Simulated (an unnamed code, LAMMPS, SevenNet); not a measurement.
# Elastic constant C44 of hcp Re: levels of theory against measurement

Reference value: 161 GPa (measured, temperature not stated, not corrected to a static lattice; as tabulated in Mehl and Papaconstantopoulos (1996), arXiv:mtrl-th/9602003).

```json
[
 {"level (code)": "Lennard-Jones jacobson2022 (LAMMPS)", "value (GPa)": "330", "cell (Å³/atom)": "14.70"},
 {"level (code)": "SevenNet-l3i5", "value (GPa)": "52.0", "cell (Å³/atom)": "15.09"},
 {"level (code)": "LDA (unnamed code)", "value (GPa)": "180", "cell (Å³/atom)": "14.33"},
 {"level (code)": "PBE (unnamed code)", "value (GPa)": "161", "cell (Å³/atom)": "14.95"},
 {"level (code)": "r²SCAN (unnamed code)", "value (GPa)": "?", "cell (Å³/atom)": "14.70"}
]
```

**Question.** Fill in the missing entries.

**Answer.** 
- r²SCAN (unnamed code), value (GPa): 164

Differences against the reference: Lennard-Jones jacobson2022 +105 %, SevenNet-l3i5 -68 %, LDA +11.8 %, PBE 0.0 %, r²SCAN +1.9 %.

The reference's temperature isn't stated, so close values are not ranked against it. Off by more than 25 %, or 35 % on the side where a correction would as a rule narrow the miss (bounds picked here): Lennard-Jones jacobson2022 (+105 %), SevenNet-l3i5 (-68 %).

The measured value isn't corrected to a static lattice, so vibrations enter the comparison. A static lattice is as a rule stiffer than a warm one, by over a tenth in soft solids.  Density-functional levels without +SOC have no spin–orbit coupling. Each level is taken at its own relaxed cell. Cutoffs differ between the levels. The unnamed code's density-functional and Hartree–Fock values are scalar-relativistic unless marked +SOC, with PAW data made under PBE.

Lennard-Jones jacobson2022 is fitted to each metal's lattice constant and cohesive energy, not to elastic constants, so C44 lies outside its fit. Machine-learned potentials (SevenNet-l3i5) are trained on DFT data: a solid inside that data is no test of them.

Differences are worked out from the printed values.
